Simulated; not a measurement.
Data sheet: ZnCu2SnS4 (DFT)

ZnCu2SnS4:
```xyz
8
Lattice="-2.7070 2.7070 5.4105 2.7070 -2.7070 5.4105 2.7070 2.7070 -5.4105" Properties=species:S:1:pos:R:3 pbc="T T T"
Cu     0.0000     0.0000     0.0000
Cu     0.0000     2.7070     2.7053
Zn     2.7070     0.0000     2.7053
Sn     0.0000     0.0000     5.4105
S      1.3960     1.4310     4.0132
S      1.3110     1.2760    -1.3973
S      1.4310    -1.3960     6.8079
S      1.2760     4.1030     1.3973
```

Space group I-4 (No. 82); conventional cell a = 5.414 Å, b = 5.414 Å, c = 10.821 Å, α = 90.00°, β = 90.00°, γ = 90.00°.

Method: r²SCAN (plane waves, PAW). The cell and atoms are relaxed at this level. Other levels are named where they apply.

Cell and energy:

```yaml
volume_per_atom: 19.82 Å³
density: 4.60 g/cm³
Formation energy from the elements (no fitted shifts): -0.57 eV/atom
```

Electronic structure:

```yaml
band_gap: 0.47 eV (direct)
valence_band_maximum: at Γ
conduction_band_minimum: at Γ
electron_effective_mass: 0.11 mₑ (isotropic)
Electron effective mass with spin–orbit coupling: 0.11 mₑ (isotropic)
hole_effective_mass: 0.12, 0.81, 0.81 mₑ (principal values)
Hole effective mass with spin–orbit coupling: 0.14, 0.61, 0.61 mₑ (principal values)
HSE06 gap on the r²SCAN cell: 1.31 eV
Gap with spin–orbit coupling: 0.47 eV
```

Mechanics:

```yaml
Bulk modulus (Birch–Murnaghan fit): 77.1 GPa
Pressure derivative B′: 4.8
```

Charges:

```yaml
bader_charges: Cu +0.54, Zn +0.94, Sn +1.53, S -0.89 e
```

Measured values beside these (the calculation is for a static lattice, so differences also hold thermal and zero-point effects unless the basis says static lattice):

| quantity | measured | r²SCAN | basis and source |
|---|---|---|---|
| c (Å) | 10.871 | 10.821 | temperature not stated; as given in S. Poyyapakkam Ramkumar, Y. Gillet, A. Miglio et al., Physical review. B. (2016), arXiv:1610.05678 |

Symmetry was held in the r²SCAN relaxation. No spin polarisation was allowed. The references are the lowest solids computed at this level, not always the standard phases. Spin–orbit coupling is left out wherever it is not named.

Potentials: the later of the program's two PAW sets.
